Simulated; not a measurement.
System: S$_{2}$, charge 0, triplet. S2 (SMILES S=S, triplet).
B3LYP-D3(BJ)/def2-TZVP minimum from the program:
```
S
S 1 1.9037
```
Charge 0, spin multiplicity 3.

Total energies in hartree. UHF or UKS for unpaired electrons; spin-orbit terms are left out. Correlated methods leave the cores frozen. No relativity. The UHF reference of S2 (S=S, triplet) is spin-contaminated (<S^2> up to 0.06 over the pure value in the sets run).

```tsv
species	HF/cc-pV(T+d)Z	CCSD(T)/cc-pV(T+d)Z	HF/cc-pV(Q+d)Z	CCSD(T)/cc-pV(Q+d)Z	CCSDT(Q)/cc-pV(Q+d)Z
1: S2 (SMILES S=S, triplet)	-795.09997	-795.46056	-795.10732	-795.49472	-795.49757
2: S (triplet)	-397.50938	-397.65444	-397.51264	-397.66785	-397.66887
```

**Question.** Work out the enthalpy of formation at 298 K (by atomisation, with harmonic B3LYP-D3(BJ) thermal terms and the atoms' measured values of the G2/97 table; no spin-orbit terms) in kcal/mol: take Hartree-Fock from cc-pV(Q+d)Z, extrapolate the CCSD(T) correlation energy as X^-3 (X = 3, 4), and add CCSDT(Q) - CCSD(T) in cc-pV(Q+d)Z. The further terms named in the bracket sum to +0.21097 hartree. 1 hartree = 627.51 kcal/mol.

**Answer.** 
Species 1: correlation (64·(-0.38740) - 27·(-0.36059))/37 = -0.40696; step -0.00285; E1 = -795.10732 + (-0.40696) + (-0.00285) = -795.51713
Species 2: correlation (64·(-0.15521) - 27·(-0.14506))/37 = -0.16262; step -0.00102; E2 = -397.51264 + (-0.16262) + (-0.00102) = -397.67628
+1·E1 -2·E2 +0.21097 = 0.04640 hartree = 29.1 kcal/mol. Measured: 30.7 kcal/mol, 128.4 kJ/mol (G2/97 table in ASE (Curtiss et al.)); atomic spin-orbit terms, which the calculations lack, would raise the computed values. The composite differs from it by -1.6 kcal/mol; core, relativistic and spin-orbit terms are not in it.
